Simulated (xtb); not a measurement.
xtb input (GFN2-xTB):

```bash
xtb mol.xyz --gfn 2 --sp --chrg 0 --uhf 1
```
mol.xyz:
```
4

C     -0.01056978     0.49778310     0.42770843
F      0.01210757    -0.48553006    -0.48251610
H     -0.98026178     0.69384468     0.86184822
H      0.93471233     0.68922727     0.91454611
```

Output:

```
-----------------------------------------------------------
     |                   =====================                   |
     |                           x T B                           |
     |                   =====================                   |
     |                         S. Grimme                         |
     |          Mulliken Center for Theoretical Chemistry        |
     |                    University of Bonn                     |
      -----------------------------------------------------------

   xtb is free software: you can redistribute it and/or modify it under
   the terms of the GNU Lesser General Public License as published by
   the Free Software Foundation, either version 3 of the License, or
   (at your option) any later version.

   xtb is distributed in the hope that it will be useful,
   but WITHOUT ANY WARRANTY; without even the implied warranty of
   MERCHANTABILITY or FITNESS FOR A PARTICULAR PURPOSE.  See the
   GNU Lesser General Public License for more details.

   Cite this work as:
   * C. Bannwarth, E. Caldeweyher, S. Ehlert, A. Hansen, P. Pracht,
     J. Seibert, S. Spicher, S. Grimme, WIREs Comput. Mol. Sci., 2020, 11,
     e01493. DOI: 10.1002/wcms.1493

   for GFN2-xTB:
   * C. Bannwarth, S. Ehlert and S. Grimme., J. Chem. Theory Comput., 2019,
     15, 1652-1671. DOI: 10.1021/acs.jctc.8b01176
   for GFN1-xTB:
   * S. Grimme, C. Bannwarth, P. Shushkov, J. Chem. Theory Comput., 2017,
     13, 1989-2009. DOI: 10.1021/acs.jctc.7b00118
   for GFN0-xTB:
   * P. Pracht, E. Caldeweyher, S. Ehlert, S. Grimme, ChemRxiv, 2019, preprint.
     DOI: 10.26434/chemrxiv.8326202.v1
   for GFN-FF:
   * S. Spicher and S. Grimme, Angew. Chem. Int. Ed., 2020, 59, 15665-15673.
     DOI: 10.1002/anie.202004239

   for ALPB and GBSA implicit solvation:
   * S. Ehlert, M. Stahn, S. Spicher, S. Grimme, J. Chem. Theory Comput.,
     2021, 17, 4250-4261. DOI: 10.1021/acs.jctc.1c00471

   for ddCOSMO and CPCM-X implicit solvation:
   * M. Stahn, S. Ehlert, S. Grimme, J. Phys. Chem. A,
     2023, XX, XXXX-XXXX. DOI: 10.1021/acs.jpca.3c04382

   for DFT-D4:
   * E. Caldeweyher, C. Bannwarth and S. Grimme, J. Chem. Phys., 2017,
     147, 034112. DOI: 10.1063/1.4993215
   * E. Caldeweyher, S. Ehlert, A. Hansen, H. Neugebauer, S. Spicher,
     C. Bannwarth and S. Grimme, J. Chem. Phys., 2019, 150, 154122.
     DOI: 10.1063/1.5090222
   * E. Caldeweyher, J.-M. Mewes, S. Ehlert and S. Grimme, Phys. Chem. Chem. Phys.
     2020, 22, 8499-8512. DOI: 10.1039/D0CP00502A

   for sTDA-xTB:
   * S. Grimme and C. Bannwarth, J. Chem. Phys., 2016, 145, 054103.
     DOI: 10.1063/1.4959605

   in the mass-spec context:
   * V. Asgeirsson, C. Bauer and S. Grimme, Chem. Sci., 2017, 8, 4879.
     DOI: 10.1039/c7sc00601b
   * J. Koopman and S. Grimme, ACS Omega 2019, 4, 12, 15120-15133.
     DOI: 10.1021/acsomega.9b02011

   for metadynamics refer to:
   * S. Grimme, J. Chem. Theory Comput., 2019, 155, 2847-2862
     DOI: 10.1021/acs.jctc.9b00143

   for SPH calculations refer to:
   * S. Spicher and S. Grimme, J. Chem. Theory Comput., 2021, 17, 1701-1714
     DOI: 10.1021/acs.jctc.0c01306

   for ONIOM refer to:
   * C. Plett, A. Katbashev, S. Ehlert, S. Grimme, M. Bursch,
     Phys. Chem. Chem. Phys., 2023, 25, 17860-17868. DOI: 10.1039/D3CP02178E

   for DIPRO refer to:
   * J. Kohn, N. Gildemeister, S. Grimme, D. Fazzi, A. Hansen,
     J. Chem. Phys., 2023, just accepted.

   for PTB refer to:
   * S. Grimme, M. Mueller, A. Hansen, J. Chem. Phys., 2023, 158, 124111.
     DOI: 10.1063/5.0137838

   with help from (in alphabetical order)
   P. Atkinson, C. Bannwarth, F. Bohle, G. Brandenburg, E. Caldeweyher
   M. Checinski, S. Dohm, S. Ehlert, S. Ehrlich, I. Gerasimov, C. Hölzer
   A. Katbashev, J. Kohn, J. Koopman, C. Lavigne, S. Lehtola, F. März, M. Müller,
   F. Musil, H. Neugebauer, J. Pisarek, C. Plett, P. Pracht, F. Pultar,
   J. Seibert, P. Shushkov, S. Spicher, M. Stahn, M. Steiner, T. Strunk,
   J. Stückrath, T. Rose, and J. Unsleber

   ID    Z sym.   atoms
    1    6 C      1
    2    9 F      2
    3    1 H      3, 4

           -------------------------------------------------
          |                Calculation Setup                |
           -------------------------------------------------

           -------------------------------------------------
          |                 G F N 2 - x T B                 |
           -------------------------------------------------

        Reference                      10.1021/acs.jctc.8b01176
      * Hamiltonian:
        H0-scaling (s, p, d)           1.850000    2.230000    2.230000
        zeta-weighting                 0.500000
      * Dispersion:
        s8                             2.700000
        a1                             0.520000
        a2                             5.000000
        s9                             5.000000
      * Repulsion:
        kExp                           1.500000    1.000000
        rExp                           1.000000
      * Coulomb:
        alpha                          2.000000
        third order                    shell-resolved
        anisotropic                    true
        a3                             3.000000
        a5                             4.000000
        cn-shift                       1.200000
        cn-exp                         4.000000
        max-rad                        5.000000

          ...................................................
          :                      SETUP                      :
          :.................................................:
          :  # basis functions                  10          :
          :  # atomic orbitals                  10          :
          :  # shells                            6          :
          :  # electrons                        13          :
          :  max. iterations                   250          :
          :  Hamiltonian                  GFN2-xTB          :
          :  restarted?                      false          :
          :  GBSA solvation                  false          :
          :  PC potential                    false          :
          :  electronic temp.          300.0000000     K    :
          :  accuracy                    1.0000000          :
          :  -> integral cutoff          0.2500000E+02      :
          :  -> integral neglect         0.1000000E-07      :
          :  -> SCF convergence          0.1000000E-05 Eh   :
          :  -> wf. convergence          0.1000000E-03 e    :
          :  Broyden damping             0.4000000          :
          :  net charge                          0          :
          :  unpaired electrons                  1          :
          ...................................................

 iter      E             dE          RMSdq      gap      omega  full diag
   1     -7.8344758 -0.783448E+01  0.478E+00   11.28       0.0  T
   2     -7.8387376 -0.426173E-02  0.277E+00   11.44       1.0  T
   3     -7.8391862 -0.448632E-03  0.754E-01   11.41       1.0  T
   4     -7.8392927 -0.106467E-03  0.176E-01   11.41       1.0  T
   5     -7.8393166 -0.239141E-04  0.472E-02   11.39       1.1  T
   6     -7.8393168 -0.256654E-06  0.111E-02   11.39       4.5  T
   7     -7.8393169 -0.998987E-07  0.203E-03   11.39      24.6  T
   8     -7.8393169 -0.366325E-09  0.101E-04   11.39     493.0  T
   9     -7.8393169 -0.581757E-11  0.235E-05   11.39    2124.1  T

   *** convergence criteria satisfied after 9 iterations ***

         #    Occupation            Energy/Eh            Energy/eV
      -------------------------------------------------------------
         1        2.0000           -0.8318093             -22.6347
         2        2.0000           -0.6123619             -16.6632
         3        2.0000           -0.5532789             -15.0555
         4        2.0000           -0.5478164             -14.9068
         5        2.0000           -0.5327784             -14.4976
         6        2.0000           -0.4722670             -12.8510
         7        1.0000           -0.3458958              -9.4123 (HOMO)
         8                          0.0726714               1.9775 (LUMO)
         9                          0.1460606               3.9745
        10                          0.2808080               7.6412
      -------------------------------------------------------------
                  HL-Gap            0.4185672 Eh           11.3898 eV
             Fermi-level           -0.2728468 Eh           -7.4245 eV

 SCC (total)                   0 d,  0 h,  0 min,  0.006 sec
 SCC setup                      ...        0 min,  0.000 sec (  2.533%)
 Dispersion                     ...        0 min,  0.000 sec (  1.208%)
 classical contributions        ...        0 min,  0.000 sec (  0.411%)
 integral evaluation            ...        0 min,  0.004 sec ( 68.633%)
 iterations                     ...        0 min,  0.001 sec ( 20.888%)
 molecular gradient             ...        0 min,  0.000 sec (  4.147%)
 printout                       ...        0 min,  0.000 sec (  1.825%)

         :::::::::::::::::::::::::::::::::::::::::::::::::::::
         ::                     SUMMARY                     ::
         :::::::::::::::::::::::::::::::::::::::::::::::::::::
         :: total energy              -7.792623798650 Eh    ::
         :: gradient norm              0.010887359779 Eh/a0 ::
         :: HOMO-LUMO gap             11.389793906237 eV    ::
         ::.................................................::
         :: SCC energy                -7.839316933007 Eh    ::
         :: -> isotropic ES            0.006987446140 Eh    ::
         :: -> anisotropic ES          0.000111185044 Eh    ::
         :: -> anisotropic XC          0.000516718144 Eh    ::
         :: -> dispersion             -0.000583175219 Eh    ::
         :: repulsion energy           0.046693134357 Eh    ::
         :: add. restraining           0.000000000000 Eh    ::
         :: total charge               0.000000000000 e     ::
         :::::::::::::::::::::::::::::::::::::::::::::::::::::

           -------------------------------------------------
          |                Property Printout                |
           -------------------------------------------------

    * Orbital Energies and Occupations

         #    Occupation            Energy/Eh            Energy/eV
      -------------------------------------------------------------
         1        2.0000           -0.8318093             -22.6347
         2        2.0000           -0.6123619             -16.6632
         3        2.0000           -0.5532789             -15.0555
         4        2.0000           -0.5478164             -14.9068
         5        2.0000           -0.5327784             -14.4976
         6        2.0000           -0.4722670             -12.8510
         7        1.0000           -0.3458958              -9.4123 (HOMO)
         8                          0.0726714               1.9775 (LUMO)
         9                          0.1460606               3.9745
        10                          0.2808080               7.6412
      -------------------------------------------------------------
                  HL-Gap            0.4185672 Eh           11.3898 eV
             Fermi-level           -0.2728468 Eh           -7.4245 eV

     #   Z          covCN         q      C6AA      α(0)
     1   6 C        2.635     0.031    27.283     8.544
     2   9 F        0.784    -0.166    10.889     3.898
     3   1 H        0.926     0.067     2.117     2.275
     4   1 H        0.926     0.067     2.117     2.275

 Mol. C6AA /au·bohr⁶  :        128.542178
 Mol. C8AA /au·bohr⁸  :       2647.638054
 Mol. α(0) /au        :         16.992373

Wiberg/Mayer (AO) data.
largest (>0.10) Wiberg bond orders for each atom

 ---------------------------------------------------------------------------
Note: The following floating-point exceptions are signalling: IEEE_UNDERFLOW_FLAG IEEE_DENORMAL
normal termination of xtb
     #   Z sym  total        # sym  WBO       # sym  WBO       # sym  WBO
 ---------------------------------------------------------------------------
     1   6 C    3.113 --     2 F    1.159     3 H    0.977     4 H    0.977
     2   9 F    1.190 --     1 C    1.159
     3   1 H    0.995 --     1 C    0.977
     4   1 H    0.995 --     1 C    0.977
 ---------------------------------------------------------------------------

Topologies differ in total number of bonds
Writing topology from bond orders to xtbtopo.mol

molecular dipole:
                 x           y           z       tot (Debye)
 q only:       -0.010       0.357       0.402
   full:       -0.013       0.343       0.510       1.561
molecular quadrupole (traceless):
                xx          xy          yy          xz          yz          zz
 q only:        0.250      -0.009      -0.233       0.008       0.270      -0.017
  q+dip:        1.621      -0.000      -1.283       0.053      -0.249      -0.339
   full:        1.012       0.001      -0.906       0.030      -0.220      -0.106

           -------------------------------------------------
          | TOTAL ENERGY               -7.792623798650 Eh   |
          | GRADIENT NORM               0.010887359779 Eh/α |
          | HOMO-LUMO GAP              11.389793906237 eV   |
           -------------------------------------------------

------------------------------------------------------------------------
------------------------------------------------------------------------
 total:
 SCF:
```
